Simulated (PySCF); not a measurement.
**ClF (SMILES FCl): M06-L/cc-pVTZ**

What is the energy change on altering one bond length of ClF at M06-L/cc-pVTZ? 

The results are computed with PySCF 2.14.0.

2 further runs of the same task are left out: 2 set aside as unsound or not needed.

**Measured values to compare with.**

From NIST CCCBDB, for the gas: dipole moment 0.88 D.

How close the calculation comes is told below.

### 1 The structure to begin with

The species is ClF (2 atoms), meant as a singlet with charge 0. As SMILES, `FCl`. Geometry: relaxed at PBE0-D4/def2-TZVP.

Bond lengths: F1–Cl2 1.620 Å.

### 2 The energy at M06-L/cc-pVTZ

input.xyz reads:

```xyz
2
ClF
F      0.000000     0.000000     0.031290
Cl     0.000000     0.000000     1.650960
```

input.py reads:

```python
from pyscf import gto, dft

molecule = gto.M(
    atom='input.xyz',
    basis='cc-pvtz',
    max_memory=1860,
    charge=0,
    verbose=3,
)

mf = dft.RKS(molecule)
mf.xc = 'm06-l'
mf.grids.level = 5
mf.conv_tol = 1e-10
mf.kernel()
if not mf.converged:
    mf = mf.newton().run(mf.mo_coeff, mf.mo_occ)

energy = mf.e_tot
print('E(%s) = %.9f' % ('M06-L', energy))
```

Launch:

```console
$ OMP_NUM_THREADS=1 python input.py
```

What it wrote:

```text
converged SCF energy = -559.9845958893
E(M06-L) = -559.984595889
```

Run time: 6.6 s. Hardware: 1 thread of Arm Neoverse V2, shared host; peak memory 0.33 GiB.

### 3 The distorted shape at the same level

mol.xyz reads:

```xyz
2

F      0.000000     0.000000    -0.454640
Cl     0.000000     0.000000     1.650960
```

job.py reads:

```python
from pyscf import gto, dft

mol = gto.Mole()
mol.atom = 'mol.xyz'
mol.charge = 0
mol.basis = 'cc-pvtz'
mol.max_memory = 1860
mol.verbose = 4
mol.spin = 0
mol.build()

calc0 = dft.RKS(mol)
calc0.xc = 'm06-l'
calc0.conv_tol = 1e-10
calc0.grids.level = 5
calc0.kernel()
if not calc0.converged:
    calc0 = calc0.newton().run(calc0.mo_coeff, calc0.mo_occ)

energy = calc0.e_tot
print('E(%s) = %.9f' % ('M06-L', energy))
```

Launch:

```console
$ OMP_NUM_THREADS=1 python job.py
```

What it wrote:

```text
PySCF version 2.14.0

[INPUT] num. atoms = 2
[INPUT] num. electrons = 26
[INPUT] charge = 0
[INPUT] spin (= nelec alpha-beta = 2S) = 0
[INPUT] symmetry False subgroup None
[INPUT] Mole.unit = angstrom
[INPUT] Symbol           X                Y                Z      unit          X                Y                Z       unit  Magmom
[INPUT]  1 F      0.000000000000   0.000000000000  -0.454640000000 AA    0.000000000000   0.000000000000  -0.859145085272 Bohr   0.0
[INPUT]  2 Cl     0.000000000000   0.000000000000   1.650960000000 AA    0.000000000000   0.000000000000   3.119862242612 Bohr   0.0

nuclear repulsion = 38.4518015153685
number of shells = 18
number of NR pGTOs = 101
number of NR cGTOs = 64
basis = cc-pvtz
ecp = {}

******** <class 'pyscf.dft.rks.RKS'> ********
method = RKS
initial guess = minao
damping factor = 0
level_shift factor = 0
DIIS = <class 'pyscf.scf.diis.CDIIS'>
diis_start_cycle = 1
diis_space = 8
diis_damp = 0
SCF conv_tol = 1e-10
SCF conv_tol_grad = None
SCF max_cycles = 50
direct_scf = True
direct_scf_tol = 1e-13
XC library pyscf.dft.libxc version 7.0.0
    S. Lehtola, C. Steigemann, M. J.T. Oliveira, and M. A.L. Marques.,  SoftwareX 7, 1–5 (2018)
XC functionals = m06-l
    Y. Zhao and D. G. Truhlar.,  Theor. Chem. Acc. 120, 215 (2008)
radial grids:
    Treutler-Ahlrichs [JCP 102, 346 (1995); DOI:10.1063/1.469408] (M4) radial grids

becke partition: Becke, JCP 88, 2547 (1988); DOI:10.1063/1.454033
pruning grids: <function nwchem_prune>
grids dens level: 5
symmetrized grids: False
atomic radii adjust function: <function treutler_atomic_radii_adjust>
small_rho_cutoff = 0
Set gradient conv threshold to 1e-05
Initial guess from minao.
tot grids = 86928
init E= -559.876023105921
  HOMO = -0.339000959374287  LUMO = -0.287516295471612  gap/eV = 1.40097
cycle= 1 E= -559.853686995547  delta_E= 0.0223  |g|= 0.577  |ddm|= 1.02
  HOMO = -0.155312413196486  LUMO = -0.147119622840177  gap/eV = 0.22294
cycle= 2 E= -558.994498329437  delta_E= 0.859  |g|= 1.86  |ddm|= 1.27
  HOMO = -0.330837262039036  LUMO = -0.280406303228096  gap/eV = 1.37230
cycle= 3 E= -559.933963708746  delta_E= -0.939  |g|= 0.0585  |ddm|= 1.02
  HOMO = -0.333740123545284  LUMO = -0.284665536495755  gap/eV = 1.33539
cycle= 4 E= -559.934384639379  delta_E= -0.000421  |g|= 0.0273  |ddm|= 0.0263
  HOMO = -0.332854892133697  LUMO = -0.284223604207263  gap/eV = 1.32332
cycle= 5 E= -559.934570502755  delta_E= -0.000186  |g|= 0.00728  |ddm|= 0.0178
  HOMO = -0.332738085018115  LUMO = -0.283916968644798  gap/eV = 1.32849
cycle= 6 E= -559.934581970895  delta_E= -1.15e-05  |g|= 0.00285  |ddm|= 0.00453
  HOMO = -0.332911535443151  LUMO = -0.284106073882345  gap/eV = 1.32806
cycle= 7 E= -559.934583266407  delta_E= -1.3e-06  |g|= 0.00138  |ddm|= 0.000883
  HOMO = -0.332836948424667  LUMO = -0.28405784905067  gap/eV = 1.32735
cycle= 8 E= -559.934583719276  delta_E= -4.53e-07  |g|= 0.000307  |ddm|= 0.000944
  HOMO = -0.332856888866208  LUMO = -0.284068001748649  gap/eV = 1.32761
cycle= 9 E= -559.934583743128  delta_E= -2.39e-08  |g|= 1.8e-05  |ddm|= 0.000167
  HOMO = -0.332857272315467  LUMO = -0.284068303494834  gap/eV = 1.32762
cycle= 10 E= -559.93458374319  delta_E= -6.22e-11  |g|= 1.38e-06  |ddm|= 7.91e-06
  HOMO = -0.332857149015763  LUMO = -0.284068180948443  gap/eV = 1.32762
Extra cycle  E= -559.93458374319  delta_E=    0  |g|= 1.35e-06  |ddm|= 1.13e-06
converged SCF energy = -559.93458374319
E(M06-L) = -559.934583743
```

Run time: 6.6 s. Hardware: 1 thread of Arm Neoverse V2, shared host; peak memory 0.33 GiB.

### 4 Outcome

At M06-L/cc-pVTZ:

| quantity | value |
| --- | --- |
| first shape: total energy | -559.98460 Eh |
| first shape: dipole moment | 0.81 D |
| first shape: HOMO energy | -7.99 eV |
| first shape: LUMO energy | -3.84 eV |
| first shape: HOMO–LUMO gap | 4.15 eV |
| distorted shape: total energy | -559.93458 Eh |
| distorted shape: dipole moment | 1.60 D |
| distorted shape: HOMO energy | -9.06 eV |
| distorted shape: LUMO energy | -7.73 eV |
| distorted shape: HOMO–LUMO gap | 1.33 eV |
| energy change with the F1–Cl2 bond stretched from 1.620 to 2.106 Å | 1.361 eV |

What this shows: With the F1–Cl2 bond stretched from 1.620 to 2.106 Å the energy rises by 1.36 eV (31 kcal/mol). The first shape isn't relaxed at this level, so the change isn't measured from a minimum. Experiment gives 0.88 D for the dipole moment (NIST CCCBDB), so the computed value is 0.07 D (8 %) too low.
